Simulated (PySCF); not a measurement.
**C2HClF2 (SMILES FC(F)=CCl): PBE/6-31G(d) (spherical functions)**

Aim: the energy change on altering one bond length of C2HClF2 at PBE/6-31G* (spherical functions), from 2 runs. Input form: a Python script.

The calculation is run with PySCF 2.14.0.

3 further runs of the same task are left out: 3 set aside as unsound or not needed.

## (1) The structure to begin with

C2HClF2 has 6 atoms, charge 0, and is taken as a singlet. SMILES: `FC(F)=CCl`. Geometry: relaxed at PBE0-D4/def2-TZVP.

Bond lengths: F1–C2 1.312 Å, C2–F3 1.305 Å, C2–C4 1.321 Å, C4–Cl5 1.706 Å, C4–H6 1.079 Å. Angles: F1–C2–F3 111.1°, F1–C2–C4 123.1°, F3–C2–C4 125.8°, C2–C4–Cl5 122.3°, C2–C4–H6 120.1°, Cl5–C4–H6 117.5°.

## (2) The energy at PBE/6-31G(d) (spherical functions)

input.py

```python
# FC(F)=CCl
from pyscf import gto, dft

mol = gto.M(
    atom=[
    ('F', (0.901010, -0.810380, 1.342040)),
    ('C', (0.267650, -0.562200, 0.220370)),
    ('F', (0.192510, -1.632620, -0.522730)),
    ('C', (-0.218360, 0.626770, -0.086550)),
    ('Cl', (-1.039010, 0.926430, -1.552100)),
    ('H', (-0.103800, 1.452000, 0.598970)),
],
    max_memory=1860,
    verbose=4,
    spin=0,
    basis='6-31g*',
)

mf = dft.RKS(mol)
mf.xc = 'pbe'
mf.grids.level = 5
mf.conv_tol = 1e-10
mf.kernel()
if not mf.converged:
    mf = mf.newton().run(mf.mo_coeff, mf.mo_occ)

e_final = mf.e_tot
print('E(%s) = %.9f' % ('PBE', e_final))
```

On the command line:

```bash
$ OMP_NUM_THREADS=1 python input.py
```

Standard output:

```text
PySCF version 2.14.0

[INPUT] num. atoms = 6
[INPUT] num. electrons = 48
[INPUT] charge = 0
[INPUT] spin (= nelec alpha-beta = 2S) = 0
[INPUT] symmetry False subgroup None
[INPUT] Mole.unit = angstrom
[INPUT] Symbol           X                Y                Z      unit          X                Y                Z       unit  Magmom
[INPUT]  1 F      0.901010000000  -0.810380000000   1.342040000000 AA    1.702662135494  -1.531396256825   2.536088048211 Bohr   0.0
[INPUT]  2 C      0.267650000000  -0.562200000000   0.220370000000 AA    0.505785197240  -1.062404027230   0.416438946070 Bohr   0.0
[INPUT]  3 F      0.192510000000  -1.632620000000  -0.522730000000 AA    0.363791176240  -3.085204665487  -0.987816537094 Bohr   0.0
[INPUT]  4 C     -0.218360000000   0.626770000000  -0.086550000000 AA   -0.412640596560   1.184423643094  -0.163555796081 Bohr   0.0
[INPUT]  5 Cl    -1.039010000000   0.926430000000  -1.552100000000 AA   -1.963444340684   1.750698973581  -2.933043917937 Bohr   0.0
[INPUT]  6 H     -0.103800000000   1.452000000000   0.598970000000 AA   -0.196153571730   2.743882332868   1.131889256831 Bohr   0.0

nuclear repulsion = 213.574873984327
number of shells = 34
number of NR pGTOs = 163
number of NR cGTOs = 76
basis = 6-31g*
ecp = {}

******** <class 'pyscf.dft.rks.RKS'> ********
method = RKS
initial guess = minao
damping factor = 0
level_shift factor = 0
DIIS = <class 'pyscf.scf.diis.CDIIS'>
diis_start_cycle = 1
diis_space = 8
diis_damp = 0
SCF conv_tol = 1e-10
SCF conv_tol_grad = None
SCF max_cycles = 50
direct_scf = True
direct_scf_tol = 1e-13
XC library pyscf.dft.libxc version 7.0.0
    S. Lehtola, C. Steigemann, M. J.T. Oliveira, and M. A.L. Marques.,  SoftwareX 7, 1–5 (2018)
XC functionals = pbe
    J. P. Perdew, K. Burke, and M. Ernzerhof.,  Phys. Rev. Lett. 77, 3865 (1996)
    J. P. Perdew, K. Burke, and M. Ernzerhof.,  Phys. Rev. Lett. 78, 1396 (1997)
    J. P. Perdew, K. Burke, and M. Ernzerhof.,  Phys. Rev. Lett. 77, 3865 (1996)
    J. P. Perdew, K. Burke, and M. Ernzerhof.,  Phys. Rev. Lett. 78, 1396 (1997)
radial grids:
    Treutler-Ahlrichs [JCP 102, 346 (1995); DOI:10.1063/1.469408] (M4) radial grids

becke partition: Becke, JCP 88, 2547 (1988); DOI:10.1063/1.454033
pruning grids: <function nwchem_prune>
grids dens level: 5
symmetrized grids: False
atomic radii adjust function: <function treutler_atomic_radii_adjust>
small_rho_cutoff = 0
Set gradient conv threshold to 1e-05
Initial guess from minao.
tot grids = 240304
init E= -736.86345009962
  HOMO = -0.255228724955584  LUMO = -0.0433439869584218  gap/eV = 5.76568
cycle= 1 E= -736.084884149003  delta_E= 0.779  |g|= 0.64  |ddm|= 2.73
  HOMO = -0.19667455644784  LUMO = -0.0174044273479281  gap/eV = 4.87819
cycle= 2 E= -735.907817763511  delta_E= 0.177  |g|= 1.17  |ddm|= 1.25
  HOMO = -0.201862635898245  LUMO = 0.00151494286448669  gap/eV = 5.53419
cycle= 3 E= -736.154179228008  delta_E= -0.246  |g|= 0.136  |ddm|= 0.867
  HOMO = -0.211811111144087  LUMO = -0.012782903565121  gap/eV = 5.41583
cycle= 4 E= -736.157692939763  delta_E= -0.00351  |g|= 0.0758  |ddm|= 0.223
  HOMO = -0.214774495413133  LUMO = -0.0144989806704348  gap/eV = 5.44977
cycle= 5 E= -736.159104776732  delta_E= -0.00141  |g|= 0.0196  |ddm|= 0.0903
  HOMO = -0.212778440882156  LUMO = -0.0121790144545972  gap/eV = 5.45859
cycle= 6 E= -736.159189715409  delta_E= -8.49e-05  |g|= 0.00512  |ddm|= 0.021
  HOMO = -0.212872101288097  LUMO = -0.0125512184143481  gap/eV = 5.45101
cycle= 7 E= -736.159196416882  delta_E= -6.7e-06  |g|= 0.0011  |ddm|= 0.00853
  HOMO = -0.212919272729396  LUMO = -0.0125469766541921  gap/eV = 5.45241
cycle= 8 E= -736.159196763132  delta_E= -3.46e-07  |g|= 0.000309  |ddm|= 0.00184
  HOMO = -0.212914738954719  LUMO = -0.0125412157780116  gap/eV = 5.45244
cycle= 9 E= -736.159196778579  delta_E= -1.54e-08  |g|= 0.000122  |ddm|= 0.000305
  HOMO = -0.212912516075677  LUMO = -0.0125408671542901  gap/eV = 5.45239
cycle= 10 E= -736.159196781009  delta_E= -2.43e-09  |g|= 2.32e-05  |ddm|= 0.000111
  HOMO = -0.212913170865086  LUMO = -0.0125411379530913  gap/eV = 5.45240
cycle= 11 E= -736.159196781128  delta_E= -1.18e-10  |g|= 4.07e-06  |ddm|= 2.99e-05
  HOMO = -0.212913066902253  LUMO = -0.0125410549661065  gap/eV = 5.45240
cycle= 12 E= -736.159196781131  delta_E= -2.96e-12  |g|= 4.68e-07  |ddm|= 6.55e-06
  HOMO = -0.212913055886143  LUMO = -0.0125410505181169  gap/eV = 5.45240
Extra cycle  E= -736.15919678113  delta_E= 6.82e-13  |g|= 5.24e-07  |ddm|= 1.12e-06
converged SCF energy = -736.15919678113
E(PBE) = -736.159196781
```

Run time: 14 s. Hardware: 1 thread of Intel Xeon at 2.70GHz, shared host; peak memory 0.39 GiB.

## (3) The distorted shape, same level

input.py

```python
from pyscf import gto, dft

system = gto.M(
    atom='''
F        0.973904      -0.988707       1.388073
C        0.340544      -0.740527       0.266403
F        0.265404      -1.810947      -0.476697
C       -0.218360       0.626770      -0.086550
Cl      -1.039010       0.926430      -1.552100
H       -0.103800       1.452000       0.598970
''',
    max_memory=1860,
    basis='6-31g*',
    verbose=4,
)

mf = dft.RKS(system)
mf.xc = 'pbe'
mf.grids.level = 5
mf.conv_tol = 1e-10
mf.kernel()
if not mf.converged:
    mf = mf.newton().run(mf.mo_coeff, mf.mo_occ)

energy = mf.e_tot
print('E(%s) = %.9f' % ('PBE', energy))
```

On the command line:

```bash
$ OMP_NUM_THREADS=1 python input.py
```

Standard output:

```text
PySCF version 2.14.0

[INPUT] num. atoms = 6
[INPUT] num. electrons = 48
[INPUT] charge = 0
[INPUT] spin (= nelec alpha-beta = 2S) = 0
[INPUT] symmetry False subgroup None
[INPUT] Mole.unit = angstrom
[INPUT] Symbol           X                Y                Z      unit          X                Y                Z       unit  Magmom
[INPUT]  1 F      0.973904000000  -0.988707000000   1.388073000000 AA    1.840411831618  -1.868385447440   2.623077810903 Bohr   0.0
[INPUT]  2 C      0.340544000000  -0.740527000000   0.266403000000 AA    0.643534893364  -1.399393217846   0.503428708763 Bohr   0.0
[INPUT]  3 F      0.265404000000  -1.810947000000  -0.476697000000 AA    0.501540872364  -3.422193856103  -0.900826774402 Bohr   0.0
[INPUT]  4 C     -0.218360000000   0.626770000000  -0.086550000000 AA   -0.412640596560   1.184423643094  -0.163555796081 Bohr   0.0
[INPUT]  5 Cl    -1.039010000000   0.926430000000  -1.552100000000 AA   -1.963444340684   1.750698973581  -2.933043917937 Bohr   0.0
[INPUT]  6 H     -0.103800000000   1.452000000000   0.598970000000 AA   -0.196153571730   2.743882332868   1.131889256831 Bohr   0.0

nuclear repulsion = 206.006429585274
number of shells = 34
number of NR pGTOs = 163
number of NR cGTOs = 76
basis = 6-31g*
ecp = {}

******** <class 'pyscf.dft.rks.RKS'> ********
method = RKS
initial guess = minao
damping factor = 0
level_shift factor = 0
DIIS = <class 'pyscf.scf.diis.CDIIS'>
diis_start_cycle = 1
diis_space = 8
diis_damp = 0
SCF conv_tol = 1e-10
SCF conv_tol_grad = None
SCF max_cycles = 50
direct_scf = True
direct_scf_tol = 1e-13
XC library pyscf.dft.libxc version 7.0.0
    S. Lehtola, C. Steigemann, M. J.T. Oliveira, and M. A.L. Marques.,  SoftwareX 7, 1–5 (2018)
XC functionals = pbe
    J. P. Perdew, K. Burke, and M. Ernzerhof.,  Phys. Rev. Lett. 77, 3865 (1996)
    J. P. Perdew, K. Burke, and M. Ernzerhof.,  Phys. Rev. Lett. 78, 1396 (1997)
    J. P. Perdew, K. Burke, and M. Ernzerhof.,  Phys. Rev. Lett. 77, 3865 (1996)
    J. P. Perdew, K. Burke, and M. Ernzerhof.,  Phys. Rev. Lett. 78, 1396 (1997)
radial grids:
    Treutler-Ahlrichs [JCP 102, 346 (1995); DOI:10.1063/1.469408] (M4) radial grids

becke partition: Becke, JCP 88, 2547 (1988); DOI:10.1063/1.454033
pruning grids: <function nwchem_prune>
grids dens level: 5
symmetrized grids: False
atomic radii adjust function: <function treutler_atomic_radii_adjust>
small_rho_cutoff = 0
Set gradient conv threshold to 1e-05
Initial guess from minao.
tot grids = 240304
init E= -736.666516986603
  HOMO = -0.222244661321735  LUMO = -0.0533627765202302  gap/eV = 4.59551
cycle= 1 E= -736.038958968564  delta_E= 0.628  |g|= 0.696  |ddm|= 2.66
  HOMO = -0.20488949766688  LUMO = -0.0575763702442411  gap/eV = 4.00859
cycle= 2 E= -735.58808171765  delta_E= 0.451  |g|= 1.54  |ddm|= 1.68
  HOMO = -0.18859186692802  LUMO = -0.0289773124839705  gap/eV = 4.34333
cycle= 3 E= -736.09680431835  delta_E= -0.509  |g|= 0.377  |ddm|= 1.53
  HOMO = -0.186768744481404  LUMO = -0.0409455765160849  gap/eV = 3.96805
cycle= 4 E= -736.131883397416  delta_E= -0.0351  |g|= 0.115  |ddm|= 0.503
  HOMO = -0.197461804051991  LUMO = -0.0523591483836037  gap/eV = 3.94844
cycle= 5 E= -736.135351933268  delta_E= -0.00347  |g|= 0.0353  |ddm|= 0.131
  HOMO = -0.193973892193689  LUMO = -0.0478180844662552  gap/eV = 3.97710
cycle= 6 E= -736.135666282973  delta_E= -0.000314  |g|= 0.00784  |ddm|= 0.0446
  HOMO = -0.193666761186697  LUMO = -0.0477938295281239  gap/eV = 3.96940
cycle= 7 E= -736.135683198544  delta_E= -1.69e-05  |g|= 0.00174  |ddm|= 0.0132
  HOMO = -0.193749737015403  LUMO = -0.0478367105235304  gap/eV = 3.97050
cycle= 8 E= -736.135683827635  delta_E= -6.29e-07  |g|= 0.000944  |ddm|= 0.00214
  HOMO = -0.193758196647926  LUMO = -0.0478323629578319  gap/eV = 3.97084
cycle= 9 E= -736.135683984309  delta_E= -1.57e-07  |g|= 0.000186  |ddm|= 0.000765
  HOMO = -0.193751956198482  LUMO = -0.0478265174146495  gap/eV = 3.97083
cycle= 10 E= -736.135683991257  delta_E= -6.95e-09  |g|= 3.73e-05  |ddm|= 0.000181
  HOMO = -0.193752615226756  LUMO = -0.047827007305659  gap/eV = 3.97084
cycle= 11 E= -736.135683991616  delta_E= -3.58e-10  |g|= 3.05e-06  |ddm|= 4.6e-05
  HOMO = -0.193752514997675  LUMO = -0.0478269521801602  gap/eV = 3.97084
cycle= 12 E= -736.135683991615  delta_E= 4.55e-13  |g|= 5.87e-07  |ddm|= 4.7e-06
  HOMO = -0.193752559538678  LUMO = -0.0478270196658115  gap/eV = 3.97084
Extra cycle  E= -736.135683991614  delta_E= 1.59e-12  |g|= 8.66e-07  |ddm|= 1.85e-06
converged SCF energy = -736.135683991614
E(PBE) = -736.135683992
```

Wall time 14 s (1 thread of Intel Xeon at 2.70GHz, shared host); peak memory 0.39 GiB.

## (4) Summary of results

Level: PBE/6-31G* (spherical functions).

| quantity | value |
| --- | --- |
| first shape: total energy | -736.15920 Eh |
| first shape: dipole moment | 1.00 D |
| first shape: HOMO energy | -5.79 eV |
| first shape: LUMO energy | -0.34 eV |
| first shape: HOMO–LUMO gap | 5.45 eV |
| distorted shape: total energy | -736.13568 Eh |
| distorted shape: dipole moment | 0.97 D |
| distorted shape: HOMO energy | -5.27 eV |
| distorted shape: LUMO energy | -1.30 eV |
| distorted shape: HOMO–LUMO gap | 3.97 eV |
| energy change with the C2–C4 bond stretched from 1.321 to 1.519 Å | 0.640 eV |

With the C2–C4 bond stretched from 1.321 to 1.519 Å the energy rises by 0.64 eV (14.8 kcal/mol). The first shape isn't relaxed at this level, so the change isn't measured from a minimum.
